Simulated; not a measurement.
Property card for Ir

Ir:
```xyz
1
Lattice="0.0000 1.9150 1.9150 1.9150 0.0000 1.9150 1.9150 1.9150 0.0000" Properties=species:S:1:pos:R:3 pbc="T T T"
Ir     0.0000     0.0000     0.0000
```

Space group Fm-3m (No. 225), fcc (Cu type); conventional cell a = 3.8301 Å, b = 3.8301 Å, c = 3.8301 Å, α = 90.00°, β = 90.00°, γ = 90.00°.

Method: plane-wave PAW PBEsol. Structure relaxed to zero pressure with the same functional. Other levels are named where they apply.

Cell and energy:

```yaml
volume_per_atom: 14.05 Å³
density: 22.72 g/cm³
```

Electronic structure:

```yaml
electronic_character: metallic (no gap)
Density of states at the Fermi level: 0.88 states/eV per atom (mean over ±0.08 eV)
Gap with spin–orbit coupling: none (metallic)
```

Mechanics:

```yaml
Bulk modulus (Birch–Murnaghan fit): 387 GPa
Pressure derivative B′: 5.0
Elastic constants (relaxed ions, GPa): C11 = 647, C12 = 257, C44 = 284
mechanical_stability: stable (all eigenvalues of C positive)
hill_bulk_and_shear_moduli: 387 and 244 GPa
Young's modulus: 605 GPa
Poisson's ratio: 0.24
debye_temperature_from_the_elastic_constants: 448 K
```

Measured values beside these (the calculation is for a static lattice, so differences also hold thermal and zero-point effects unless the basis says static lattice):

| quantity | measured | PBEsol | basis and source |
|---|---|---|---|
| a (Å) | 3.831 | 3.830 | static lattice; 0 K; static lattice: zero-point anharmonic expansion removed; as given in Daniel Mejia-Rodriguez, S. B. Trickey, Physical review. B. (2018), arXiv:1807.09216 |
| B₀ (GPa) | 365 | 387 | static lattice; 0 K; corrected for temperature and zero-point phonon effects; as given in H. Levämäki, M. P. J. Punkkinen, K. Kokko et al., Physical Review B (2014), arXiv:1402.3671 |
| C11 (GPa) | 590 | 647 | temperature not stated; as given in Michael J. Mehl, Dimitrios A. Papaconstantopoulos, Physical review. B, Condensed matter (1996), arXiv:mtrl-th/9602003 |
| C12 (GPa) | 249 | 257 | temperature not stated; as given in Michael J. Mehl, Dimitrios A. Papaconstantopoulos, Physical review. B, Condensed matter (1996), arXiv:mtrl-th/9602003 |
| C44 (GPa) | 262 | 284 | temperature not stated; as given in Michael J. Mehl, Dimitrios A. Papaconstantopoulos, Physical review. B, Condensed matter (1996), arXiv:mtrl-th/9602003 |

The PBEsol relaxation kept the symmetry of its start. The run is not spin-polarised. As this level gives no gap, shear constants depend on the k-mesh and smearing (Fermi–Dirac, 0.1 eV here). Spin–orbit coupling is left out wherever it is not named.

Potentials: the earlier of the program's two PAW sets. The files were generated under PBE; for other functionals the program regenerates the frozen cores, and for LDA and PBEsol the local potential too.
